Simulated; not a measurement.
**CHAl (triplet): correlated methods under varied settings at scale of all distances = 1.124**

What do other methods and options give for CHAl (triplet) at this geometry, and how long do they take?

Program: an electronic-structure code, Gaussian basis. Level of theory: the settings change from run to run. These are calculated values, not measurements.

17 further runs of the same task are left out: 17 that didn't finish.

### 1 The system

The geometry derives from a PBE0/def2-TZVP stationary point (not a proven minimum). All distances are scaled together.

3 atoms, charge 0, spin multiplicity 3.

Atoms are counted from 1 here; the program's logs count them from 0.

Bond lengths: Al1–C2 2.154 Å, Al1–H3 1.799 Å. Angles: C2–Al1–H3 180.0°.

### 2 CASSCF(4,7)/STO-3G

File in.yaml:

```yaml
crystal:
  periodic: [false, false, false]
  atoms:
    - {symbol: Al, position_ang: [0.000000, 0.000000, 0.118132]}
    - {symbol: C, position_ang: [0.000000, 0.000000, -2.035676]}
    - {symbol: H, position_ang: [0.000000, 0.000000, 1.917544]}
basis:
  gaussian: {orbitals: STO-3G}
magnetization: {spin_polarized: false, initial_magnetization: 2}
correlation: {active_space: {window: {electrons: 4, orbitals: 7}}}
output: {forces: true}
```

Launch:

```
$ dft run in.yaml --threads 1 --pin off --events-out ev --progress --plain --max-ram 2393MiB
```

The program printed:

```text
Functional definition: HF
  name "HF"
  cite "Fock, Z. Phys. 61, 126 (1930) doi:10.1007/BF01340294"
  parent pbe
  exchange = exact_x
  correlation = 0
168 factors; integrals over basis functions are off by at most 2.5e-5 eV
mean field evaluation 1: about -7528.4055 eV, gradient 1.7e1 eV
mean field evaluation 2: about -7528.4121 eV, gradient 1.7e1 eV
mean field evaluation 4: about -7529.7134 eV, gradient 5.1e0 eV
mean field evaluation 8: about -7529.8888 eV, gradient 8.0e-3 eV
mean field -7529.88757758 eV, -276.7182645348 hartree, gradient 2.6e-6 eV, S^2 2.000000; 0 other end points of the search recorded, 0 dependent functions left out
reference -7529.88757758 eV, -276.7182645348 hartree; 11, 9 occupied and 4, 6 virtual orbitals, 168 factors
state -7530.95844840 eV, -276.7576183116 hartree
the calculation of the forces begins
Total energy: -7530.95844840 eV, -276.7576183116 hartree
Atom 0 at     0.000000     0.000000     0.118132 Å, force     0.000000     0.000000     1.998969 eV/Å
Atom 1 at     0.000000     0.000000    -2.035676 Å, force    -0.000000     0.000000     1.939460 eV/Å
Atom 2 at     0.000000     0.000000     1.917544 Å, force     0.000000    -0.000000    -3.938429 eV/Å
Dipole moment:    -0.000000     0.000000     0.385946 e Å
```

It took 0.81 s on 1 thread of Intel Xeon at 2.50GHz, shared host.

From the report: 441 determinants; active occupations 1.91, 0.98, 0.98, 0.07, 0.03, 0.03, 0.00.

### 3 NEVPT2(6,7)/6-31G*

in.yaml, as its differences from that of step 2:

```diff
@@ -7,5 +7,5 @@
 basis:
-  gaussian: {orbitals: STO-3G}
+  gaussian: {orbitals: "6-31G*"}
 magnetization: {spin_polarized: false, initial_magnetization: 2}
-correlation: {active_space: {window: {electrons: 4, orbitals: 7}}}
+correlation: {method: sc_nevpt2, electrons: outside_noble_gas, active_space: {window: {electrons: 6, orbitals: 7}}}
 output: {forces: true}
```

Same command.

The program printed, shortened:

```text
Functional definition: HF
  name "HF"
  cite "Fock, Z. Phys. 61, 126 (1930) doi:10.1007/BF01340294"
  parent pbe
[...]
341 factors; integrals over basis functions are off by at most 8.7e-4 eV
[...]
mean field -7622.66439937 eV, -280.1277498493 hartree, gradient 1.7e-6 eV, S^2 2.000000; 5 other end points of the search recorded, 0 dependent functions left out
reference -7622.66439937 eV, -280.1277498493 hartree; 11, 9 occupied and 25, 27 virtual orbitals, 341 factors
state -7624.54981554 eV, -280.1970376157 hartree
state -7624.54981554 eV, -280.1970376157 hartree; corrected -7626.83735879 eV, -280.2811032795 hartree
[...]
Total energy: -7626.83735879 eV, -280.2811032795 hartree
Atom 0 at     0.000000     0.000000     0.118132 Å, force    -0.000000    -0.000000     0.009901 eV/Å
Atom 1 at     0.000000     0.000000    -2.035676 Å, force     0.000000     0.000000     1.696575 eV/Å
Atom 2 at     0.000000     0.000000     1.917544 Å, force    -0.000000     0.000000    -1.706476 eV/Å
Dipole moment:    -0.000000     0.000000     0.422409 e Å
```

It took 7.5 s on 1 thread of Intel Xeon at 2.50GHz, shared host.

From the report: 296 determinants; active occupations 1.97, 1.89, 0.98, 0.98, 0.09, 0.05, 0.05.

### 4 CCSD on ROHF/STO-3G

File in.yaml:

```yaml
crystal:
  periodic: [false, false, false]
  atoms:
    - {symbol: Al, position_ang: [0.000000, 0.000000, 0.118132]}
    - {symbol: C, position_ang: [0.000000, 0.000000, -2.035676]}
    - {symbol: H, position_ang: [0.000000, 0.000000, 1.917544]}
basis:
  gaussian: {orbitals: STO-3G, fitting: {mean_field: def2-universal-jkfit}}
magnetization: {spin_polarized: false, initial_magnetization: 2}
correlation: {method: ccsd, electrons: all}
```

The command is unchanged.

The program printed, shortened:

```text
Functional definition: HF
  name "HF"
  cite "Fock, Z. Phys. 61, 126 (1930) doi:10.1007/BF01340294"
  parent pbe
[...]
221 factors; integrals over basis functions are off by at most 7.0e-3 eV
[...]
mean field -7529.89882084 eV, -276.7186777172 hartree, gradient 2.3e-6 eV, S^2 2.000000; 1 other end points of the search recorded, 0 dependent functions left out
[...]
determinant -7529.89882084 eV, -276.7186777172 hartree, with singles and doubles -7532.36663329 eV, -276.8093681520 hartree
determinant -7527.16016625 eV, -276.6180340171 hartree, with singles and doubles -7529.69620708 eV, -276.7112317989 hartree
reference -7529.89882084 eV, -276.7186777172 hartree; 11, 9 occupied and 4, 6 virtual orbitals, 221 factors
second order -1.51677944 eV of doubles, -0.03321569 eV of singles
cycle   1  -2.46644461 eV  change    1.4e-3 eV  update   2.3e-3
[...]
cycle   9  -2.46670920 eV  change    1.9e-5 eV  update   1.8e-5
Total energy: -7532.36553004 eV, -276.8093276082 hartree
```

It took 2 s on 1 thread of Intel Xeon at 2.50GHz, shared host.

From the report: correlation -2.4667 eV; T1 0.033; largest double amplitude 0.19.

### 5 MP2 on UHF/def2-SVPD

File in.yaml:

```yaml
crystal:
  periodic: [false, false, false]
  atoms:
    - {symbol: Al, position_ang: [0.000000, 0.000000, 0.118132]}
    - {symbol: C, position_ang: [0.000000, 0.000000, -2.035676]}
    - {symbol: H, position_ang: [0.000000, 0.000000, 1.917544]}
basis:
  gaussian: {orbitals: def2-SVPD}
magnetization: {spin_polarized: true, initial_magnetization: 2}
correlation: {method: mp2, electrons: outside_noble_gas}
scf: {lower_state_search: off}
output: {forces: true}
```

Launched as before.

The program printed, shortened:

```text
Functional definition: HF
  name "HF"
  cite "Fock, Z. Phys. 61, 126 (1930) doi:10.1007/BF01340294"
  parent pbe
[...]
493 factors; integrals over basis functions are off by at most 1.1e-3 eV
[...]
mean field -7620.55805522 eV, -280.0503431297 hartree, gradient 1.2e-6 eV, S^2 2.488109; 0 other end points of the search recorded, 0 dependent functions left out
6 core orbitals not correlated: weight in the atoms' cores, before any rotation towards them, 1.000 or more for the frozen orbitals, at most 0.000 for the correlated occupied ones
reference -7620.55805522 eV, -280.0503431297 hartree; 5, 3 occupied and 41, 43 virtual orbitals, 493 factors
second order -3.55275846 eV of doubles, -0.00000000 eV of singles
[...]
Total energy: -7624.11081369 eV, -280.1809045951 hartree
Atom 0 at     0.000000     0.000000     0.118132 Å, force    -0.000000    -0.000000     0.234231 eV/Å
Atom 1 at     0.000000     0.000000    -2.035676 Å, force    -0.000000    -0.000000     1.668032 eV/Å
Atom 2 at     0.000000     0.000000     1.917544 Å, force     0.000000     0.000000    -1.902263 eV/Å
Dipole moment:     0.000000     0.000000     0.779394 e Å
Checks for a lower state left out: starts, cluster_reference, orbital_swaps, neighbouring_geometries, increment
```

Run time: 2.7 s. Hardware: 1 thread of Intel Xeon at 2.50GHz, shared host.

From the report: ⟨S²⟩ of the determinant 2.488 (pure triplet: 2.00).

### 6 CASSCF(2,6)/def2-SVP

File in.yaml:

```yaml
crystal:
  periodic: [false, false, false]
  atoms:
    - {symbol: Al, position_ang: [0.000000, 0.000000, 0.118132]}
    - {symbol: C, position_ang: [0.000000, 0.000000, -2.035676]}
    - {symbol: H, position_ang: [0.000000, 0.000000, 1.917544]}
basis:
  gaussian: {orbitals: def2-SVP}
magnetization: {spin_polarized: false, initial_magnetization: 2}
hamiltonian: {pseudopotentials: {relativity: scalar}}
correlation: {active_space: {window: {electrons: 2, orbitals: 6}}}
accuracy: high
```

The command is unchanged.

The program printed:

```text
Functional definition: HF
  name "HF"
  cite "Fock, Z. Phys. 61, 126 (1930) doi:10.1007/BF01340294"
  parent pbe
  exchange = exact_x
  correlation = 0
669 factors; integrals over basis functions are off by at most 5.7e-9 eV
mean field evaluation 1: about -7630.4770 eV, gradient 1.1e1 eV
mean field evaluation 2: about -7630.4788 eV, gradient 1.1e1 eV
mean field evaluation 4: about -7631.0988 eV, gradient 4.4e0 eV
mean field evaluation 8: about -7631.2152 eV, gradient 1.5e-1 eV
mean field evaluation 16: about -7628.7717 eV, gradient 6.9e0 eV
mean field evaluation 32: about -7628.8796 eV, gradient 7.7e-7 eV
mean field evaluation 64: about -7629.2615 eV, gradient 1.2e-1 eV
mean field -7631.21593992 eV, -280.4420131683 hartree, gradient 5.9e-8 eV, S^2 2.000000; 7 other end points of the search recorded, 0 dependent functions left out
reference -7631.21593992 eV, -280.4420131683 hartree; 11, 9 occupied and 26, 28 virtual orbitals, 669 factors
state -7631.45836143 eV, -280.4509219942 hartree
Total energy: -7631.45836143 eV, -280.4509219942 hartree
Relativity: scalar
```

Wall time 10 s (1 thread of Intel Xeon at 2.50GHz, shared host).

From the report: 36 determinants; active occupations 0.99, 0.99, 0.01, 0.01, 0.00, 0.00.

### 7 CCSDT on UHF/6-31G

File in.yaml:

```yaml
crystal:
  periodic: [false, false, false]
  atoms:
    - {symbol: Al, position_ang: [0.000000, 0.000000, 0.118132]}
    - {symbol: C, position_ang: [0.000000, 0.000000, -2.035676]}
    - {symbol: H, position_ang: [0.000000, 0.000000, 1.917544]}
basis:
  gaussian: {orbitals: 6-31G}
magnetization: {spin_polarized: true, initial_magnetization: 2}
correlation: {method: ccsdt, electrons: all}
```

Launched as before.

The program printed, shortened:

```text
Functional definition: HF
  name "HF"
  cite "Fock, Z. Phys. 61, 126 (1930) doi:10.1007/BF01340294"
  parent pbe
[...]
503 factors; integrals over basis functions are off by at most 8.5e-8 eV
[...]
mean field -7622.54692750 eV, -280.1234328378 hartree, gradient 1.3e-6 eV, S^2 2.488692; 19 other end points of the search recorded, 0 dependent functions left out
determinant -7622.54692750 eV, -280.1234328378 hartree, with singles and doubles -7625.60262961 eV, -280.2357278189 hartree
determinant -7621.85121161 eV, -280.0978657503 hartree, with singles and doubles -7624.48881703 eV, -280.1947959616 hartree
determinant -7620.61385756 eV, -280.0523938278 hartree, with singles and doubles -7623.26955386 eV, -280.1499888668 hartree
determinant -7620.57753501 eV, -280.0510589987 hartree, with singles and doubles -7624.23207016 eV, -280.1853606883 hartree
determinant -7620.32221544 eV, -280.0416761776 hartree, with singles and doubles -7624.43734852 eV, -280.1929045288 hartree
determinant -7620.27901076 eV, -280.0400884348 hartree, with singles and doubles -7623.24386077 eV, -280.1490446631 hartree
determinant -7620.11438895 eV, -280.0340386947 hartree, with singles and doubles -7623.04720237 eV, -280.1418176001 hartree
determinant -7619.90426801 eV, -280.0263168928 hartree, with singles and doubles -7622.89842093 eV, -280.1363499830 hartree
determinant -7619.82868643 eV, -280.0235393211 hartree, with singles and doubles -7622.56467686 eV, -280.1240851148 hartree
determinant -7619.75001351 eV, -280.0206481443 hartree, with singles and doubles -7622.59679010 eV, -280.1252652545 hartree
reference -7622.54692750 eV, -280.1234328378 hartree; 11, 9 occupied and 13, 15 virtual orbitals, 503 factors
second order -1.97560976 eV of doubles, -0.00000000 eV of singles
cycle   1  -2.39721534 eV  change   -4.2e-1 eV  update   1.1e-1
[...]
cycle  24  -3.31372400 eV  change    5.6e-7 eV  update   4.6e-7
Total energy: -7625.86065150 eV, -280.2452099486 hartree
```

It took 33 s on 1 thread of Intel Xeon at 2.50GHz, shared host.

From the report: ⟨S²⟩ of the determinant 2.489 (pure triplet: 2.00); correlation -3.3137 eV; T1 0.071; largest double amplitude 0.17.

### 8 All runs side by side

```
                                level         correlated  functions  energy (eV)    time
                   CASSCF(4,7)/STO-3G                            15   -7530.9584  0.81 s
                   NEVPT2(6,7)/6-31G*  outside noble gas         36   -7626.8374   7.5 s
                  CCSD on ROHF/STO-3G                all         15   -7532.3655     2 s
                 MP2 on UHF/def2-SVPD  outside noble gas         52   -7624.1108   2.7 s
CASSCF(2,6)/def2-SVP (relativity set)                            37   -7631.4584    10 s
                   CCSDT on UHF/6-31G                all         24   -7625.8607    33 s
```

### 9 Results

| quantity | value |
| --- | --- |
| runs | 6 |
| quickest | CASSCF(4,7)/STO-3G, 0.81 s |
| slowest | CCSDT on UHF/6-31G, 33 s |

**Reading.** Total energies in different bases, with other cores or another treatment of relativity can't be set against each other. CCSDT on UHF/6-31G took 41 times as long as CASSCF(4,7)/STO-3G; the jobs differ in more than the method.
